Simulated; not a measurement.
**BNH (doublet): correlated methods under varied settings at angle N2–B1–H3 = 157.2°**

What do other methods and options give for BNH (doublet) at this geometry, and how long do they take?

Method: the settings change from run to run; program: unnamed code, Gaussian basis.

12 further runs of the same task are left out: 1 for a mislabelled method, 9 that didn't finish, 2 set aside as unsound or not needed.

## 1. The geometry

The geometry derives from a PBE0/def2-TZVP stationary point (not a proven minimum). One angle is set to the value named; bond lengths are kept.

3 atoms, charge 0, spin multiplicity 2.

Atoms are counted from 1 here; the program's logs count them from 0.

Bond lengths: B1–N2 1.306 Å, B1–H3 1.174 Å. Angles: N2–B1–H3 157.2°.

## 2. CASSCF(7,5)/6-31G*

The input, in.yaml:

```yaml
crystal:
  periodic: [false, false, false]
  atoms:
    - {symbol: B, position_ang: [-0.149024, 0.000000, 0.649252]}
    - {symbol: N, position_ang: [0.109050, 0.000000, -0.630651]}
    - {symbol: H, position_ang: [0.083005, 0.000000, 1.799984]}
basis:
  gaussian: {orbitals: "6-31G*", fitting: {mean_field: def2-universal-jkfit}}
magnetization: {spin_polarized: false, initial_magnetization: 1}
correlation: {active_space: {window: {electrons: 7, orbitals: 5}}}
output: {forces: true}
```

Run with:

```sh
dft run in.yaml --threads 1 --pin off --events-out ev --progress --plain --max-ram 2393MiB
```

What it wrote:

```text
Functional definition: HF
  name "HF"
  cite "Fock, Z. Phys. 61, 126 (1930) doi:10.1007/BF01340294"
  parent pbe
  exchange = exact_x
  correlation = 0
170 factors; integrals over basis functions are off by at most 7.2e-2 eV
mean field evaluation 1: about -2164.8574 eV, gradient 2.3e1 eV
mean field evaluation 2: about -2165.7174 eV, gradient 1.8e1 eV
mean field evaluation 4: about -2166.6438 eV, gradient 8.7e-1 eV
mean field evaluation 8: about -2166.6606 eV, gradient 3.0e-6 eV
mean field evaluation 16: about -2166.6563 eV, gradient 6.7e-2 eV
mean field evaluation 32: about -2166.6594 eV, gradient 2.3e-1 eV
mean field -2166.66064339 eV, -79.6233100293 hartree, gradient 3.0e-6 eV, S^2 0.750000; 9 other end points of the search recorded, 0 dependent functions left out
reference -2166.66064339 eV, -79.6233100293 hartree; 7, 6 occupied and 25, 26 virtual orbitals, 170 factors
state -2167.49712254 eV, -79.6540500709 hartree
the calculation of the forces begins
Total energy: -2167.49712254 eV, -79.6540500709 hartree
Atom 0 at    -0.149024     0.000000     0.649252 Å, force     0.778281     0.000000     0.603888 eV/Å
Atom 1 at     0.109050     0.000000    -0.630651 Å, force    -0.305327    -0.000000    -0.511991 eV/Å
Atom 2 at     0.083005     0.000000     1.799984 Å, force    -0.472954     0.000000    -0.091897 eV/Å
Dipole moment:    -0.058533     0.000000     0.530284 e Å
```

Run time: 0.51 s. Hardware: 1 thread of Intel Xeon Platinum 8488C, shared host.

From the report: 50 determinants; active occupations 2.00, 2.00, 1.92, 1.00, 0.08.

## 3. BCCD/6-31G

The input, in.yaml:

```yaml
crystal:
  periodic: [false, false, false]
  atoms:
    - {symbol: B, position_ang: [-0.149024, 0.000000, 0.649252]}
    - {symbol: N, position_ang: [0.109050, 0.000000, -0.630651]}
    - {symbol: H, position_ang: [0.083005, 0.000000, 1.799984]}
basis:
  gaussian: {orbitals: 6-31G}
magnetization: {spin_polarized: false, initial_magnetization: 1}
hamiltonian: {xc: {name: r2SCAN}, pseudopotentials: {relativity: scalar}}
correlation: {method: bccd, electrons: outside_noble_gas}
output: {forces: true}
```

Same command.

What it wrote:

```text
Functional definition: r2SCAN
  name "r2SCAN"
  cite "Furness, Kaplan, Ning, Perdew & Sun, J. Phys. Chem. Lett. 11, 8208 (2020) doi:10.1021/acs.jpclett.0c02405"
  cite "Furness, Kaplan, Ning, Perdew & Sun, J. Phys. Chem. Lett. 11, 9248 (2020) doi:10.1021/acs.jpclett.0c03077"
  parent r2scan
  parameter k0 = 0.174
  parameter k1 = 0.065
  parameter a1 = 4.9479
  exchange = r2scan_x(k0 = k0, k1 = k1, a1 = a1)
  correlation = r2scan_c
290 factors; integrals over basis functions are off by at most 2.2e-4 eV
mean field evaluation 1: about -2174.8905 eV, gradient 3.5e1 eV
mean field evaluation 2: about -2174.8852 eV, gradient 3.5e1 eV
mean field evaluation 4: about -2177.6671 eV, gradient 1.0e1 eV
mean field evaluation 8: about -2178.0765 eV, gradient 2.2e-1 eV
mean field evaluation 16: about -2178.0767 eV, gradient 4.8e-5 eV
mean field evaluation 32: about -2178.0677 eV, gradient 2.6e-1 eV
mean field evaluation 64: about -2178.0292 eV, gradient 2.3e-1 eV
mean field -2178.07672586 eV, -80.0428433217 hartree, gradient 3.6e-6 eV, S^2 0.750000; 9 other end points of the search recorded, 0 dependent functions left out
mean field evaluation 96: about -2166.6677 eV, gradient 3.2e-3 eV
mean field evaluation 128: about -2166.6810 eV, gradient 4.3e-1 eV
mean field evaluation 160: about -2166.6677 eV, gradient 2.3e-3 eV
2 core orbitals not correlated: weight in the atoms' cores, before any rotation towards them, 1.000 or more for the frozen orbitals, at most 0.000 for the correlated occupied ones
reference -2166.35110838 eV, -79.6119348273 hartree; 5, 4 occupied and 13, 14 virtual orbitals, 290 factors
second order -4.16021195 eV of doubles, -0.19855717 eV of singles
cycle   1  -4.22340739 eV  change    1.2e-1 eV  update   9.5e-2
cycle   2  -4.41110135 eV  change   -1.9e-1 eV  update   3.8e-2
cycle   3  -4.49044281 eV  change   -7.9e-2 eV  update   1.7e-2
cycle   4  -4.50366154 eV  change   -1.3e-2 eV  update   6.6e-3
cycle   5  -4.50477514 eV  change   -1.1e-3 eV  update   3.8e-3
cycle   6  -4.50443882 eV  change    3.4e-4 eV  update   2.7e-3
cycle   7  -4.50488700 eV  change   -4.5e-4 eV  update   2.2e-3
cycle   8  -4.50497173 eV  change   -8.5e-5 eV  update   1.9e-3
cycle   9  -4.50417402 eV  change    8.0e-4 eV  update   1.6e-3
cycle  10  -4.50276519 eV  change    1.4e-3 eV  update   1.1e-3
cycle  11  -4.50182327 eV  change    9.4e-4 eV  update   6.1e-4
cycle  12  -4.50098465 eV  change    8.4e-4 eV  update   3.4e-4
cycle  13  -4.50098355 eV  change    1.1e-6 eV  update   1.7e-4
cycle  14  -4.50097500 eV  change    8.6e-6 eV  update   7.6e-5
cycle  15  -4.50087015 eV  change    1.0e-4 eV  update   3.7e-5
cycle  16  -4.50090020 eV  change   -3.0e-5 eV  update   1.8e-5
cycle  17  -4.50087939 eV  change    2.1e-5 eV  update   8.5e-6
cycle  18  -4.50087706 eV  change    2.3e-6 eV  update   3.6e-6
cycle  19  -4.50087825 eV  change   -1.2e-6 eV  update   2.0e-6
cycle  20  -4.50087825 eV  change   1.6e-10 eV  update   7.1e-7
cycle  21  -4.50087880 eV  change   -5.5e-7 eV  update   2.9e-7
cycle  22  -4.50087887 eV  change   -6.8e-8 eV  update   1.5e-7
cycle  23  -4.50087901 eV  change   -1.4e-7 eV  update   6.8e-8
cycle  24  -4.50087903 eV  change   -2.5e-8 eV  update   3.7e-8
cycle  25  -4.50087904 eV  change   -8.2e-9 eV  update   2.5e-8
cycle  26  -4.50087904 eV  change    3.0e-9 eV  update   2.2e-8
the calculation of the forces begins
Total energy: -2170.85198742 eV, -79.7773390812 hartree
Relativity: scalar
Atom 0 at    -0.149024     0.000000     0.649252 Å, force     0.392893    -0.000000     1.820877 eV/Å
Atom 1 at     0.109050     0.000000    -0.630651 Å, force     0.009981     0.000000    -2.068604 eV/Å
Atom 2 at     0.083005     0.000000     1.799984 Å, force    -0.402874     0.000000     0.247727 eV/Å
Dipole moment:    -0.177970    -0.000000     0.493125 e Å
```

It took 3.7 s on 1 thread of Intel Xeon Platinum 8488C, shared host.

From the report: correlation -4.5009 eV; largest double amplitude 0.11.

## 4. CASSCF(3,2)/6-31G

in.yaml: that of step 3 with these lines changed.

```diff
@@ -9,4 +9,3 @@
 magnetization: {spin_polarized: false, initial_magnetization: 1}
-hamiltonian: {xc: {name: r2SCAN}, pseudopotentials: {relativity: scalar}}
-correlation: {method: bccd, electrons: outside_noble_gas}
-output: {forces: true}
+correlation: {active_space: {window: {electrons: 3, orbitals: 2}}}
+scf: {lower_state_search: light}
```

Same command.

What it wrote:

```text
Functional definition: HF
  name "HF"
  cite "Fock, Z. Phys. 61, 126 (1930) doi:10.1007/BF01340294"
  parent pbe
  exchange = exact_x
  correlation = 0
290 factors; integrals over basis functions are off by at most 2.2e-4 eV
mean field evaluation 1: about -2163.8862 eV, gradient 2.3e1 eV
mean field evaluation 2: about -2163.8886 eV, gradient 2.3e1 eV
mean field evaluation 4: about -2165.6274 eV, gradient 2.4e0 eV
mean field evaluation 8: about -2165.6837 eV, gradient 1.4e-1 eV
mean field evaluation 16: about -2165.6782 eV, gradient 4.0e-1 eV
mean field evaluation 32: about -2165.6649 eV, gradient 1.5e0 eV
mean field evaluation 64: about -2165.6780 eV, gradient 2.1e-6 eV
mean field -2165.68504962 eV, -79.5874576193 hartree, gradient 2.7e-6 eV, S^2 0.750000; 9 other end points of the search recorded, 0 dependent functions left out
reference -2165.68504962 eV, -79.5874576193 hartree; 7, 6 occupied and 13, 14 virtual orbitals, 290 factors
state -2165.68504962 eV, -79.5874576193 hartree
Total energy: -2165.68504962 eV, -79.5874576193 hartree
```

It took 0.39 s on 1 thread of Intel Xeon Platinum 8488C, shared host.

From the report: 2 determinants; active occupations 2.00, 1.00. With so small a space the active step adds no correlation: the energy is the mean field's.

## 5. CCSDT on UHF/6-31G

The input, in.yaml:

```yaml
crystal:
  periodic: [false, false, false]
  atoms:
    - {symbol: B, position_ang: [-0.149024, 0.000000, 0.649252]}
    - {symbol: N, position_ang: [0.109050, 0.000000, -0.630651]}
    - {symbol: H, position_ang: [0.083005, 0.000000, 1.799984]}
basis:
  gaussian: {orbitals: 6-31G}
magnetization: {spin_polarized: true, initial_magnetization: 1}
correlation: {method: ccsdt, electrons: all}
scf: {lower_state_search: off}
output: {forces: true}
```

Launched as before.

What it wrote:

```text
Functional definition: HF
  name "HF"
  cite "Fock, Z. Phys. 61, 126 (1930) doi:10.1007/BF01340294"
  parent pbe
  exchange = exact_x
  correlation = 0
these checks for a lower state are left out or cut short: starts, cluster_reference, orbital_swaps, neighbouring_geometries, increment
453 factors; integrals over basis functions are off by at most 8.1e-8 eV
mean field evaluation 1: about -2163.8523 eV, gradient 1.7e1 eV
mean field evaluation 2: about -2163.8549 eV, gradient 1.7e1 eV
mean field evaluation 4: about -2165.6797 eV, gradient 1.5e0 eV
mean field evaluation 8: about -2165.7278 eV, gradient 2.4e-1 eV
mean field evaluation 16: about -2165.7408 eV, gradient 1.2e-1 eV
mean field evaluation 32: about -2165.7592 eV, gradient 2.8e-4 eV
mean field -2165.75917805 eV, -79.5901817891 hartree, gradient 1.4e-8 eV, S^2 0.898559; 1 other end points of the search recorded, 0 dependent functions left out
reference -2165.75917805 eV, -79.5901817891 hartree; 7, 6 occupied and 13, 14 virtual orbitals, 453 factors
second order -3.54672647 eV of doubles, -0.00000000 eV of singles
cycle   1  -3.81183824 eV  change   -2.7e-1 eV  update   8.9e-2
cycle   2  -4.13275124 eV  change   -3.2e-1 eV  update   4.9e-2
cycle   3  -4.38773931 eV  change   -2.5e-1 eV  update   3.6e-2
cycle   4  -4.39703740 eV  change   -9.3e-3 eV  update   1.7e-2
cycle   5  -4.40142641 eV  change   -4.4e-3 eV  update   7.9e-3
cycle   6  -4.40546309 eV  change   -4.0e-3 eV  update   3.8e-3
cycle   7  -4.40494547 eV  change    5.2e-4 eV  update   2.4e-3
cycle   8  -4.40588698 eV  change   -9.4e-4 eV  update   1.4e-3
cycle   9  -4.40726851 eV  change   -1.4e-3 eV  update   7.9e-4
cycle  10  -4.40743166 eV  change   -1.6e-4 eV  update   3.5e-4
cycle  11  -4.40766241 eV  change   -2.3e-4 eV  update   1.5e-4
cycle  12  -4.40766799 eV  change   -5.6e-6 eV  update   5.7e-5
cycle  13  -4.40769494 eV  change   -2.7e-5 eV  update   2.8e-5
cycle  14  -4.40772306 eV  change   -2.8e-5 eV  update   1.3e-5
cycle  15  -4.40772977 eV  change   -6.7e-6 eV  update   6.4e-6
cycle  16  -4.40773038 eV  change   -6.1e-7 eV  update   3.7e-6
cycle  17  -4.40773028 eV  change    1.0e-7 eV  update   2.3e-6
cycle  18  -4.40772765 eV  change    2.6e-6 eV  update   1.5e-6
cycle  19  -4.40772611 eV  change    1.5e-6 eV  update   7.9e-7
cycle  20  -4.40772597 eV  change    1.3e-7 eV  update   4.0e-7
cycle  21  -4.40772604 eV  change   -6.3e-8 eV  update   2.1e-7
cycle  22  -4.40772616 eV  change   -1.2e-7 eV  update   1.3e-7
cycle  23  -4.40772626 eV  change   -9.8e-8 eV  update   8.9e-8
cycle  24  -4.40772630 eV  change   -4.4e-8 eV  update   5.6e-8
cycle  25  -4.40772635 eV  change   -5.4e-8 eV  update   3.8e-8
cycle  26  -4.40772635 eV  change   8.8e-10 eV  update   2.6e-8
cycle  27  -4.40772637 eV  change   -1.7e-8 eV  update   1.9e-8
cycle  28  -4.40772638 eV  change   -1.4e-8 eV  update   1.5e-8
cycle  29  -4.40772638 eV  change   6.0e-10 eV  update   1.4e-8
the calculation of the forces begins
the multipliers restart with 30 DIIS vectors
Total energy: -2170.16690443 eV, -79.7521627460 hartree
Atom 0 at    -0.149024     0.000000     0.649252 Å, force     0.406822    -0.000000     2.518040 eV/Å
Atom 1 at     0.109050     0.000000    -0.630651 Å, force     0.078065    -0.000000    -2.827225 eV/Å
Atom 2 at     0.083005     0.000000     1.799984 Å, force    -0.484887     0.000000     0.309185 eV/Å
Dipole moment:    -0.062768    -0.000000     0.510253 e Å
Checks for a lower state left out: starts, cluster_reference, orbital_swaps, neighbouring_geometries, increment
```

It took 98 s on 1 thread of Intel Xeon Platinum 8488C, shared host; peak memory 0.28 GiB.

From the report: ⟨S²⟩ of the determinant 0.899 (pure doublet: 0.75); correlation -4.4077 eV; T1 0.043; largest double amplitude 0.13.

## 6. The runs in one table

Where basis and cores are those of an earlier FCI/6-31G run (-2170.1661 eV), and the state is the same kind, the miss against it is given.

| level | correlated | functions | energy (eV) | from FCI (meV) | time |
| --- | --- | --- | --- | --- | --- |
| CASSCF(7,5)/6-31G* |  | 32 | -2167.4971 |  | 0.51 s |
| BCCD/6-31G (on r2SCAN orbitals, relativity set) | outside noble gas | 20 | -2170.8520 |  | 3.7 s |
| CASSCF(3,2)/6-31G |  | 20 | -2165.6850 | 4481.0 | 0.39 s |
| CCSDT on UHF/6-31G | all | 20 | -2170.1669 |  | 98 s |

## 7. Outcome

| quantity | value |
| --- | --- |
| runs | 4 |
| quickest | CASSCF(3,2)/6-31G, 0.39 s |
| slowest | CCSDT on UHF/6-31G, 98 s |

**Reading.** Total energies in different bases, with other cores or another treatment of relativity can't be set against each other. CCSDT on UHF/6-31G took 251 times as long as CASSCF(3,2)/6-31G; the jobs differ in more than the method. Hartree-Fock, CASSCF and CASCI lack dynamic correlation by design.
